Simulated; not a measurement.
# C₂HAl (triplet): one geometry, many settings

What do other methods and options give for C₂HAl (triplet) at this geometry, and how long do they take?

Computed with an electronic-structure code, Gaussian basis. Level: the settings change from run to run.

18 further runs of the same task are left out: 8 that didn't finish, 10 set aside as unsound or not needed. Runs told in other sessions of the task aren't counted.

## Step 1: What is computed

The geometry is a PBE0/def2-TZVP stationary point (not a proven minimum) of the parent state, kept for this charge and spin.

4 atoms, charge 0, spin multiplicity 3.

Atoms are counted from 1 here; the program's logs count them from 0.

Bond lengths: Al1–C3 1.968 Å, C2–C3 1.216 Å, C2–H4 1.067 Å. Angles: C3–C2–H4 180.0°, Al1–C3–C2 180.0°.

## Step 2: HF (UHF)/cc-pVDZ

Contents of in.yaml:

```yaml
crystal:
  periodic: [false, false, false]
  atoms:
    - {symbol: Al, position_ang: [0.000000, 0.000000, 2.350575]}
    - {symbol: C, position_ang: [0.000000, 0.000000, -0.832925]}
    - {symbol: C, position_ang: [0.000000, 0.000000, 0.382775]}
    - {symbol: H, position_ang: [0.000000, 0.000000, -1.900425]}
basis:
  gaussian: {orbitals: cc-pVDZ}
magnetization: {spin_polarized: true, initial_magnetization: 2}
hamiltonian: {xc: hf}
accuracy: high
output: {forces: true, orbitals: {seedname: orbitals}}
```

On the command line:

```
$ dft run in.yaml --threads 1 --pin off --events-out ev --progress --plain --max-ram 2393MiB
```

Log:

```text
Functional definition: HF
  name "HF"
  cite "Fock, Z. Phys. 61, 126 (1930) doi:10.1007/BF01340294"
  parent pbe
  exchange = exact_x
  correlation = 0
1007 factors; integrals over basis functions are off by at most 3.5e-9 eV
mean field evaluation 1: about -8650.6071 eV, gradient 2.2e1 eV
mean field evaluation 2: about -8650.6126 eV, gradient 2.2e1 eV
mean field evaluation 4: about -8655.5692 eV, gradient 3.8e0 eV
mean field evaluation 8: about -8656.1412 eV, gradient 1.7e-1 eV
mean field evaluation 16: about -8654.8329 eV, gradient 5.9e0 eV
mean field evaluation 32: about -8655.3502 eV, gradient 4.7e0 eV
mean field evaluation 64: about -8653.7871 eV, gradient 4.4e0 eV
mean field evaluation 96: about -8642.6453 eV, gradient 9.0e0 eV
mean field -8656.14336664 eV, -318.1074013792 hartree, gradient 8.0e-8 eV, S^2 2.025018; 0 other end points of the search recorded, 0 dependent functions left out
the calculation of the forces begins
reference -8656.14336664 eV, -318.1074013792 hartree; 14, 12 occupied and 37, 39 virtual orbitals, 1007 factors
Total energy: -8656.14336664 eV, -318.1074013792 hartree
Atom 0 at     0.000000     0.000000     2.350575 Å, force    -0.000000    -0.000000    -0.917556 eV/Å
Atom 1 at     0.000000     0.000000    -0.832925 Å, force    -0.000000    -0.000000     0.792794 eV/Å
Atom 2 at     0.000000     0.000000     0.382775 Å, force     0.000000     0.000000     0.026806 eV/Å
Atom 3 at     0.000000     0.000000    -1.900425 Å, force    -0.000000    -0.000000     0.097955 eV/Å
Dipole moment:    -0.000000    -0.000000     0.178741 e Å
```

Wall time 2 s (1 thread of Arm Neoverse V1, shared host).

From the report: ⟨S²⟩ of the determinant 2.025 (pure triplet: 2.00).

## Step 3: MRCISD+Q(relaxed)(8,5)/STO-3G

Contents of in.yaml:

```yaml
crystal:
  periodic: [false, false, false]
  atoms:
    - {symbol: Al, position_ang: [0.000000, 0.000000, 2.350575]}
    - {symbol: C, position_ang: [0.000000, 0.000000, -0.832925]}
    - {symbol: C, position_ang: [0.000000, 0.000000, 0.382775]}
    - {symbol: H, position_ang: [0.000000, 0.000000, -1.900425]}
basis:
  gaussian: {orbitals: STO-3G}
magnetization: {spin_polarized: false, initial_magnetization: 2}
correlation: {method: fic_mrcisd_q_relaxed, electrons: outside_noble_gas, active_space: {window: {electrons: 8, orbitals: 5}}}
```

Launched as before.

Log (excerpt; [...] marks lines left out):

```text
Functional definition: HF
  name "HF"
  cite "Fock, Z. Phys. 61, 126 (1930) doi:10.1007/BF01340294"
  parent pbe
[...]
240 factors; integrals over basis functions are off by at most 2.3e-5 eV
[...]
mean field -8548.80083495 eV, -314.1626360990 hartree, gradient 1.2e-6 eV, S^2 2.000000; 5 other end points of the search recorded, 0 dependent functions left out
reference -8548.80083495 eV, -314.1626360990 hartree; 14, 12 occupied and 6, 8 virtual orbitals, 240 factors
state -8548.80154406 eV, -314.1626621583 hartree
contracted CI cycle   1: correlation 0.00000000 eV, 0.0000000000 hartree, residual 1.53e1 eV
contracted CI cycle   2: correlation -4.02596193 eV, -0.1479513720 hartree, residual 3.40e0 eV
contracted CI cycle   3: correlation -4.30888788 eV, -0.1583487089 hartree, residual 1.22e0 eV
contracted CI cycle   4: correlation -4.35013815 eV, -0.1598646283 hartree, residual 5.77e-1 eV
[...]
contracted CI cycle   6: correlation -3.77369681 eV, -0.1386807997 hartree, residual 1.68e-1 eV
contracted CI cycle   7: correlation -3.77454334 eV, -0.1387119093 hartree, residual 6.71e-2 eV
contracted CI cycle   8: correlation -3.77465721 eV, -0.1387160937 hartree, residual 2.49e-2 eV
contracted CI cycle   9: correlation -3.77467254 eV, -0.1387166572 hartree, residual 9.08e-3 eV
contracted CI cycle  10: correlation -3.77467489 eV, -0.1387167437 hartree, residual 3.31e-3 eV
contracted CI cycle  11: correlation -3.77467522 eV, -0.1387167557 hartree, residual 1.24e-3 eV
contracted CI cycle  12: correlation -3.77467526 eV, -0.1387167572 hartree, residual 4.19e-4 eV
state -8546.50100123 eV, -314.0781187687 hartree; corrected -8551.03308008 eV, -314.2446695946 hartree
state -8548.80154406 eV, -314.1626621583 hartree; corrected -8553.61233109 eV, -314.3394553208 hartree
WARN: 3 active orbitals are nearly empty or full. The corrections depend on them more than the energy does, and are more stable in an active space without them
Total energy: -8553.61233109 eV, -314.3394553208 hartree
```

Run time: 1.4 s. Hardware: 1 thread of Arm Neoverse V1, shared host.

From the report: 8 determinants; active occupations 2.00, 2.00, 2.00, 1.00, 1.00. The report marks this result as in doubt.

## Step 4: CCSD(T) on ROHF/def2-mTZVP

in.yaml, as its differences from that of step 3:

```diff
@@ -8,4 +8,6 @@
 basis:
-  gaussian: {orbitals: STO-3G}
+  gaussian: {orbitals: def2-mTZVP}
 magnetization: {spin_polarized: false, initial_magnetization: 2}
-correlation: {method: fic_mrcisd_q_relaxed, electrons: outside_noble_gas, active_space: {window: {electrons: 8, orbitals: 5}}}
+correlation: {method: ccsd_t, electrons: outside_noble_gas}
+accuracy: high
+output: {forces: true}
```

The command is unchanged.

Log (excerpt; [...] marks lines left out):

```text
Functional definition: HF
  name "HF"
  cite "Fock, Z. Phys. 61, 126 (1930) doi:10.1007/BF01340294"
  parent pbe
[...]
1107 factors; integrals over basis functions are off by at most 4.0e-9 eV
[...]
mean field -8656.63124446 eV, -318.1253305585 hartree, gradient 6.4e-8 eV, S^2 2.000000; 7 other end points of the search recorded, 0 dependent functions left out
[...]
determinant -8656.63124446 eV, -318.1253305585 hartree, with singles and doubles -8664.49150282 eV, -318.4141897255 hartree
determinant -8654.31879248 eV, -318.0403495157 hartree, with singles and doubles -8662.07714043 eV, -318.3254635441 hartree
determinant -8653.84675318 eV, -318.0230023915 hartree, with singles and doubles -8661.58908878 eV, -318.3075279768 hartree
7 core orbitals not correlated: weight in the atoms' cores, before any rotation towards them, 1.000 or more for the frozen orbitals, at most 0.000 for the correlated occupied ones
reference -8656.63124446 eV, -318.1253305585 hartree; 7, 5 occupied and 49, 51 virtual orbitals, 1107 factors
second order -7.46645212 eV of doubles, -0.01106338 eV of singles
cycle   1  -7.86006338 eV  change    1.9e-4 eV  update   1.1e-3
[...]
cycle  20  -7.86020040 eV  change  -5.9e-10 eV  update  6.5e-10
perturbative correction -0.41570449 eV, -0.0152768584 hartree
[...]
Total energy: -8664.90714936 eV, -318.4294644538 hartree
Atom 0 at     0.000000     0.000000     2.350575 Å, force    -0.000000    -0.000000    -1.029340 eV/Å
Atom 1 at     0.000000     0.000000    -0.832925 Å, force    -0.000000    -0.000000    -0.903577 eV/Å
Atom 2 at     0.000000     0.000000     0.382775 Å, force     0.000000     0.000000     1.964760 eV/Å
Atom 3 at     0.000000     0.000000    -1.900425 Å, force     0.000000     0.000000    -0.031843 eV/Å
Dipole moment:     0.000000    -0.000000     0.169099 e Å
```

Run time: 44 s. Hardware: 1 thread of Arm Neoverse V1, shared host; peak memory 0.46 GiB.

From the report: correlation -8.2759 eV; T1 0.021; largest double amplitude 0.06.

## Step 5: CISD/cc-pVDZ

in.yaml, as its differences from that of step 4:

```diff
@@ -8,6 +8,5 @@
 basis:
-  gaussian: {orbitals: def2-mTZVP}
+  gaussian: {orbitals: cc-pVDZ}
 magnetization: {spin_polarized: false, initial_magnetization: 2}
-correlation: {method: ccsd_t, electrons: outside_noble_gas}
+correlation: {active_space: {ras: {orbitals: [12, 2, 37], electrons: 26, max_holes: 2, max_particles: 2}, fixed_orbitals: true}}
 accuracy: high
-output: {forces: true}
```

Launched as before.

Log:

```text
Functional definition: HF
  name "HF"
  cite "Fock, Z. Phys. 61, 126 (1930) doi:10.1007/BF01340294"
  parent pbe
  exchange = exact_x
  correlation = 0
1007 factors; integrals over basis functions are off by at most 3.5e-9 eV
mean field evaluation 1: about -8651.5426 eV, gradient 2.6e1 eV
mean field evaluation 2: about -8651.5482 eV, gradient 2.6e1 eV
mean field evaluation 4: about -8655.7642 eV, gradient 3.7e0 eV
mean field evaluation 8: about -8656.1097 eV, gradient 2.1e-1 eV
mean field evaluation 16: about -8656.1139 eV, gradient 6.6e-1 eV
mean field evaluation 32: about -8653.7935 eV, gradient 2.9e-8 eV
mean field evaluation 64: about -8653.7909 eV, gradient 6.0e-1 eV
mean field -8656.10992944 eV, -318.1061725847 hartree, gradient 1.6e-8 eV, S^2 2.000000; 9 other end points of the search recorded, 0 dependent functions left out
reference -8656.10992944 eV, -318.1061725847 hartree; 14, 12 occupied and 37, 39 virtual orbitals, 1007 factors
state -8663.53215505 eV, -318.3789343450 hartree
Total energy: -8663.53215505 eV, -318.3789343450 hartree
```

Wall time 78 s (1 thread of Arm Neoverse V1, shared host); peak memory 0.4 GiB.

From the report: 439,670 determinants.

## Step 6: All runs side by side

Where basis and cores are those of an earlier UCCSDT(Q)/cc-pVDZ run (-8664.4392 eV), and the records show the same count of frozen orbitals and kind of state, the miss against it is given; a blank cell means that this couldn't be shown. † marks a result that the program doubts.

| level | correlated | functions | energy (eV) | from UCCSDT(Q) (meV) | time |
| --- | --- | --- | --- | --- | --- |
| HF (UHF)/cc-pVDZ |  | 51 | -8656.1434 | 8295.8 | 2 s |
| MRCISD+Q(relaxed)(8,5)/STO-3G † | outside noble gas | 20 | -8553.6123 |  | 1.4 s |
| CCSD(T) on ROHF/def2-mTZVP | outside noble gas | 63 | -8664.9071 |  | 44 s |
| CISD/cc-pVDZ | all | 51 | -8663.5322 |  | 78 s |

## Step 7: Summary of results

```
quantity                                   value
    runs                                       4
quickest  MRCISD+Q(relaxed)(8,5)/STO-3G †, 1.4 s
 slowest                      CISD/cc-pVDZ, 78 s
```

In words: Total energies in different bases, with other cores or another treatment of relativity can't be set against each other. CISD/cc-pVDZ took 54 times as long as MRCISD+Q(relaxed)(8,5)/STO-3G †; the jobs differ in more than the method. Hartree-Fock, CASSCF and CASCI lack dynamic correlation by design.
